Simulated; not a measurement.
# The cluster SnCl2: single points with varied inputs

How do the results and run time of the cluster SnCl2 respond when the settings are drawn wide?

Program: an electronic-structure code, Gaussian basis. Level of theory: the settings change from run to run. These are calculated values, not measurements.

1 further run of the same task is left out (set aside as unsound or not needed). Runs told in other sessions of the task aren't counted.

**1. The geometry**

The geometry comes from an earlier relaxation with r2SCAN-D4 in a triple-zeta def2 set; it is a stationary point. Sn takes a core potential in def2 sets; no spin-orbit term is included.

3 atoms, charge 0, spin multiplicity 1.

Atoms are counted from 1 here; the program's logs count them from 0.

Bond lengths: Sn1–Cl2 2.368 Å, Sn1–Cl3 2.368 Å. Angles: Cl2–Sn1–Cl3 98.3°.

Coordinates:

```
Sn    0.18578    0.63921    0.78955
Cl    0.87381    0.73232   -1.47387
Cl   -1.05959   -1.37153    0.68432
```

**2. wB97/ANO-RCC-VTZP**

in.yaml reads:

```yaml
crystal:
  periodic: [false, false, false]
  atoms:
    - {symbol: Sn, position_ang: [0.185781, 0.639212, 0.789548]}
    - {symbol: Cl, position_ang: [0.873807, 0.732315, -1.473868]}
    - {symbol: Cl, position_ang: [-1.059587, -1.371527, 0.684319]}
basis:
  gaussian: {orbitals: ANO-RCC-VTZP}
hamiltonian: {xc: {name: wB97}}
```

The run is started by

```console
$ dft run in.yaml --threads 4 --pin off --events-out ev --progress --plain --max-ram 3916MiB
```

Log:

```text
Functional definition: wB97
  name "wB97"
  cite "Chai & Head-Gordon, J. Chem. Phys. 128, 084106 (2008) doi:10.1063/1.2834918"
  cite "Becke, J. Chem. Phys. 107, 8554 (1997) doi:10.1063/1.475007"
  parameter omega = 0.4/bohr
  parameter cx1 = 1.13116
  parameter cx2 = -2.74915
  parameter cx3 = 12.0900
  parameter cx4 = -5.71642
  parameter css1 = -2.55352
  parameter css2 = 11.8926
  parameter css3 = -26.9452
  parameter css4 = 17.0927
  parameter cos1 = 3.99051
  parameter cos2 = -17.0066
  parameter cos3 = 1.07292
  parameter cos4 = 8.88211
  # The coefficients of nought are those of the uniform gas.
  exchange = spin_sum(e_x_unif_sr(omega)*poly(b97_u_x, 1, cx1, cx2, cx3, cx4)) + exact_x_lr(omega)
  correlation = spin_sum(e_c_pw_same_spin*poly(b97_u_same, 1, css1, css2, css3, css4))
      + integral(e_c_pw_opposite_spin*poly(b97_u_opposite, 1, cos1, cos2, cos3, cos4))
1292 factors; their error is unknown
259 factors; integrals over basis functions are off by at most 1.0e-4 eV
mean field evaluation 1: about -193212.8315 eV, gradient 2.2e1 eV
mean field evaluation 2: about -193213.6474 eV, gradient 1.9e1 eV
mean field evaluation 4: about -193214.4594 eV, gradient 9.5e-1 eV
mean field evaluation 8: about -193214.4427 eV, gradient 6.6e-2 eV
mean field evaluation 16: about -193214.4427 eV, gradient 3.0e-5 eV
mean field -193214.44274360 eV, -7100.4998053743 hartree, gradient 2.8e-5 eV, S^2 0.000000; 0 other end points of the search recorded, 0 dependent functions left out
reference -193214.44272569 eV, -7100.4998047162 hartree; 42, 42 occupied and 94, 94 virtual orbitals, 1292 factors
Total energy: -193214.44272569 eV, -7100.4998047162 hartree
Relativity: scalar
```

Wall time 5.5 s (4 threads of Arm Neoverse V2, shared host).

**3. r2SCANh/def2-TZVP**

Set apart from the defaults: D4 dispersion.

Changes to in.yaml since step 2:

```diff
@@ -7,3 +7,4 @@
 basis:
-  gaussian: {orbitals: ANO-RCC-VTZP}
-hamiltonian: {xc: {name: wB97}}
+  gaussian: {orbitals: def2-TZVP}
+hamiltonian: {xc: {name: r2SCANh}, dispersion: d4}
+scf: {omitted_lower_state_checks: [starts]}
```

The command is unchanged.

Log, cut to the lines that bear on the results:

```text
Functional definition: r2SCANh
  name "r2SCANh"
  cite "Bursch, Neugebauer, Ehlert & Grimme, J. Chem. Phys. 156, 134105 (2022) doi:10.1063/5.0086040"
  cite "Furness, Kaplan, Ning, Perdew & Sun, J. Phys. Chem. Lett. 11, 8208 (2020) doi:10.1021/acs.jpclett.0c02405"
  cite "Furness, Kaplan, Ning, Perdew & Sun, J. Phys. Chem. Lett. 11, 9248 (2020) doi:10.1021/acs.jpclett.0c03077"
  parent r2scan
[...]
915 factors; their error is unknown
[...]
mean field -30880.87369244 eV, -1134.8511763893 hartree, gradient 4.5e-5 eV, S^2 0.000000; 0 other end points of the search recorded, 0 dependent functions left out
reference -30880.87370194 eV, -1134.8511767384 hartree; 28, 28 occupied and 96, 96 virtual orbitals, 915 factors
Total energy: -30880.89701774 eV, -1134.8520335782 hartree
Checks for a lower state left out: starts
```

Run time: 1.9 s. Hardware: 4 threads of Arm Neoverse V2, shared host.

**4. B97M-V/def2-TZVPP**

Set apart from the defaults: the search for lower states set to light.

Changes to in.yaml since step 3:

```diff
@@ -7,4 +7,4 @@
 basis:
-  gaussian: {orbitals: def2-TZVP}
-hamiltonian: {xc: {name: r2SCANh}, dispersion: d4}
-scf: {omitted_lower_state_checks: [starts]}
+  gaussian: {orbitals: def2-TZVPP}
+hamiltonian: {xc: {name: B97M-V}}
+scf: {lower_state_search: light}
```

The command is unchanged.

Log, cut to the lines that bear on the results:

```text
Functional definition: B97M-V
  name "B97M-V"
  cite "Mardirossian & Head-Gordon, J. Chem. Phys. 142, 074111 (2015) doi:10.1063/1.4907719"
  cite "Becke, J. Chem. Phys. 107, 8554 (1997) doi:10.1063/1.475007"
  cite "Vydrov & Van Voorhis, J. Chem. Phys. 133, 244103 (2010) doi:10.1063/1.3521275"
  # Of w^i u^j: cxij and so on, Table III.
[...]
  gx(w, u) = cx00 + cx01*u + cx02*u^2 + (cx10 + cx11*u)*w
  gss(w, u) = css00 + css02*u^2 + css10*w + (css32*w^3 + css42*w^4)*u^2
  gos(w, u) = cos00 + cos01*u + cos03*u^3 + cos10*w + cos32*w^3*u^2
[...]
      + integral(e_c_pw_mod_opposite_spin*gos(b97_w_opposite, b97_u_opposite)) + vv10(b, c)
976 factors; their error is unknown
[...]
mean field -30874.24462837 eV, -1134.6075627778 hartree, gradient 7.2e-6 eV, S^2 0.000000; 0 other end points of the search recorded, 0 dependent functions left out
reference -30874.24468036 eV, -1134.6075646887 hartree; 28, 28 occupied and 106, 106 virtual orbitals, 976 factors
Total energy: -30874.24468036 eV, -1134.6075646887 hartree
```

It took 2.6 s on 4 threads of Arm Neoverse V2, shared host.

**5. The runs in one table**

```tsv
level	charge	multiplicity	geometry	functions	energy (eV)	time
wB97/ANO-RCC-VTZP	0	1	relaxed	136	-193214.443	5.5 s
r2SCANh/def2-TZVP	0	1	relaxed	124	-30880.897	1.9 s
B97M-V/def2-TZVPP	0	1	relaxed	134	-30874.245	2.6 s
```

**6. What came out**

| quantity | value |
| --- | --- |
| runs | 3 |
| quickest | r2SCANh/def2-TZVP, 1.9 s |
| slowest | wB97/ANO-RCC-VTZP, 5.5 s |
| spread of total energies, same state and geometry | 162340.2 eV |

In words: Run time spans a factor of 3, from r2SCANh/def2-TZVP to wB97/ANO-RCC-VTZP. The totals spread over 162340 eV; they can't be compared across methods or bases. Some of these runs are scalar-relativistic and others not, which shifts the totals of all-electron atoms past neon by several eV an atom and more; core potentials, where a basis has them, take the core out of the total altogether.
